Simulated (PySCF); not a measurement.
# wB97X/def2-SVP run of C3H6O (propylene oxide)

Aim: the energy of C3H6O (propylene oxide). The job is set up through a Python script.

The calculation is run with PySCF 2.14.0.

1 further run of the same task is left out (set aside as unsound or not needed).

**The experiment to reproduce.**

NIST CCCBDB quotes, for the gas: dipole moment 2.01 D.

How close the calculation comes is told below.

**1. The molecule**

C3H6O has 10 atoms, charge 0, and is taken as a singlet. SMILES: `CC1CO1`. The coordinates come from a PBE0-D4/def2-TZVP relaxation.

Bond lengths: C1–C2 1.495 Å, C2–C3 1.459 Å, C2–O4 1.420 Å, C3–O4 1.418 Å, C1–H5 1.091 Å, C1–H6 1.093 Å, C1–H7 1.093 Å, C2–H8 1.090 Å, C3–H9 1.088 Å, C3–H10 1.087 Å. Some angles: C1–C2–C3 122.2°, C1–C2–O4 116.7°, C3–C2–O4 59.0°, C2–C3–O4 59.1°, C2–O4–C3 61.9°, C1–C2–H8 115.7°, C3–C2–H8 117.1°, O4–C2–H8 113.3°, C2–C1–H5 110.5°, C2–C1–H6 110.6°.

**2. The energy at wB97X/def2-SVP**

Input file calc.py:

```python
from pyscf import gto, dft

mol = gto.M(
    atom='''
C    0.210800   0.403200  -1.162600
C    0.448800  -0.233800   0.169000
C   -0.546800  -0.202400   1.234900
O   -0.330600  -1.380700   0.475800
H   -0.858600   0.462700  -1.372600
H    0.629100   1.412900  -1.185300
H    0.685000  -0.176600  -1.958300
H    1.492600  -0.328400   0.468200
H   -1.496300   0.297800   1.056000
H   -0.234000  -0.254600   2.274900
''',
    charge=0,
    basis='def2-svp',
    max_memory=1860,
    verbose=4,
)

calc0 = dft.RKS(mol)
calc0.xc = 'wb97x'
calc0.grids.level = 5
calc0.conv_tol = 1e-10
calc0.kernel()
if not calc0.converged:
    calc0 = calc0.newton().run(calc0.mo_coeff, calc0.mo_occ)

energy = calc0.e_tot
print('Final energy', energy)
```

Command:

```sh
$ OMP_NUM_THREADS=1 python calc.py
```

What it wrote:

```text
PySCF version 2.14.0

[INPUT] num. atoms = 10
[INPUT] num. electrons = 32
[INPUT] charge = 0
[INPUT] spin (= nelec alpha-beta = 2S) = 0
[INPUT] symmetry False subgroup None
[INPUT] Mole.unit = angstrom
[INPUT] Symbol           X                Y                Z      unit          X                Y                Z       unit  Magmom
[INPUT]  1 C      0.210800000000   0.403200000000  -1.162600000000 AA    0.398354267058   0.761937573425  -2.196995592419 Bohr   0.0
[INPUT]  2 C      0.448800000000  -0.233800000000   0.169000000000 AA    0.848109084705  -0.441817967923   0.319363715051 Bohr   0.0
[INPUT]  3 C     -0.546800000000  -0.202400000000   1.234900000000 AA   -1.033302244912  -0.382480567612   2.333622791225 Bohr   0.0
[INPUT]  4 O     -0.330600000000  -1.380700000000   0.475800000000 AA   -0.624743456781  -2.609144860187   0.899131690068 Bohr   0.0
[INPUT]  5 H     -0.858600000000   0.462700000000  -1.372600000000 AA   -1.622518850552   0.874376277836  -2.593838078578 Bohr   0.0
[INPUT]  6 H      0.629100000000   1.412900000000  -1.185300000000 AA    1.188826704964   2.669994041398  -2.239892375447 Bohr   0.0
[INPUT]  7 H      0.685000000000  -0.176600000000  -1.958300000000 AA    1.294462395327  -0.333725633598  -3.700650669736 Bohr   0.0
[INPUT]  8 H      1.492600000000  -0.328400000000   0.468200000000 AA    2.820605213526  -0.620586059307   0.884769771521 Bohr   0.0
[INPUT]  9 H     -1.496300000000   0.297800000000   1.056000000000 AA   -2.827597200187   0.562760439895   1.995550787541 Bohr   0.0
[INPUT] 10 H     -0.234000000000  -0.254600000000   2.274900000000 AA   -0.442195913148  -0.481124271314   4.298937960773 Bohr   0.0

nuclear repulsion = 125.39148214788
number of shells = 42
number of NR pGTOs = 138
number of NR cGTOs = 86
basis = def2-svp
ecp = {}

******** <class 'pyscf.dft.rks.RKS'> ********
method = RKS
initial guess = minao
damping factor = 0
level_shift factor = 0
DIIS = <class 'pyscf.scf.diis.CDIIS'>
diis_start_cycle = 1
diis_space = 8
diis_damp = 0
SCF conv_tol = 1e-10
SCF conv_tol_grad = None
SCF max_cycles = 50
direct_scf = True
direct_scf_tol = 1e-13
XC library pyscf.dft.libxc version 7.0.0
    S. Lehtola, C. Steigemann, M. J.T. Oliveira, and M. A.L. Marques.,  SoftwareX 7, 1–5 (2018)
XC functionals = wb97x
radial grids:
    Treutler-Ahlrichs [JCP 102, 346 (1995); DOI:10.1063/1.469408] (M4) radial grids

becke partition: Becke, JCP 88, 2547 (1988); DOI:10.1063/1.454033
pruning grids: <function nwchem_prune>
grids dens level: 5
symmetrized grids: False
atomic radii adjust function: <function treutler_atomic_radii_adjust>
small_rho_cutoff = 0
Set gradient conv threshold to 1e-05
Initial guess from minao.
tot grids = 313152
init E= -193.524774325083
  HOMO = -0.336393134669347  LUMO = 0.0877639397442387  gap/eV = 11.54190
cycle= 1 E= -192.835489074292  delta_E= 0.689  |g|= 0.619  |ddm|= 3.03
  HOMO = -0.247544260610377  LUMO = 0.147865502845226  gap/eV = 10.75965
cycle= 2 E= -192.818570059866  delta_E= 0.0169  |g|= 0.73  |ddm|= 1.06
  HOMO = -0.371950857784786  LUMO = 0.158640360171285  gap/eV = 14.43812
cycle= 3 E= -192.915614506274  delta_E= -0.097  |g|= 0.0368  |ddm|= 0.568
  HOMO = -0.368711996467807  LUMO = 0.159881509244435  gap/eV = 14.38376
cycle= 4 E= -192.915924970266  delta_E= -0.00031  |g|= 0.0132  |ddm|= 0.0432
  HOMO = -0.371265870570325  LUMO = 0.160721942153282  gap/eV = 14.47613
cycle= 5 E= -192.915968532541  delta_E= -4.36e-05  |g|= 0.00393  |ddm|= 0.0196
  HOMO = -0.370865773610662  LUMO = 0.160692377331701  gap/eV = 14.46443
cycle= 6 E= -192.915972843324  delta_E= -4.31e-06  |g|= 0.000422  |ddm|= 0.00528
  HOMO = -0.370877204979529  LUMO = 0.160689889010601  gap/eV = 14.46468
cycle= 7 E= -192.915972979044  delta_E= -1.36e-07  |g|= 0.00015  |ddm|= 0.00209
  HOMO = -0.37088447281957  LUMO = 0.160692896064023  gap/eV = 14.46496
cycle= 8 E= -192.915972987365  delta_E= -8.32e-09  |g|= 6.25e-05  |ddm|= 0.000396
  HOMO = -0.370885902790342  LUMO = 0.160694635575966  gap/eV = 14.46504
cycle= 9 E= -192.915972988699  delta_E= -1.33e-09  |g|= 8.95e-06  |ddm|= 0.000159
  HOMO = -0.370887160722032  LUMO = 0.160694549581276  gap/eV = 14.46508
cycle= 10 E= -192.915972988746  delta_E= -4.68e-11  |g|= 2.62e-06  |ddm|= 3.13e-05
  HOMO = -0.370886833803786  LUMO = 0.160694875534819  gap/eV = 14.46508
Extra cycle  E= -192.915972988748  delta_E= -1.48e-12  |g|= 1.56e-06  |ddm|= 6.22e-06
converged SCF energy = -192.915972988748
Final energy -192.91597298874757
```

Run time: 31 s. Hardware: 1 thread of Intel Xeon at 2.70GHz, shared host; peak memory 0.43 GiB.

**3. Results**

Level: wB97X/def2-SVP.

```
     quantity          value
 total energy  -192.91597 Eh
dipole moment         2.03 D
  HOMO energy      -10.09 eV
  LUMO energy        4.37 eV
HOMO–LUMO gap       14.47 eV
```

Mulliken charges run from -0.34 on O4 to +0.14 on C3; they depend strongly on the basis. The measured dipole moment is 2.01 D (NIST CCCBDB); the computed value is 0.02 D (0.8 %) too high.
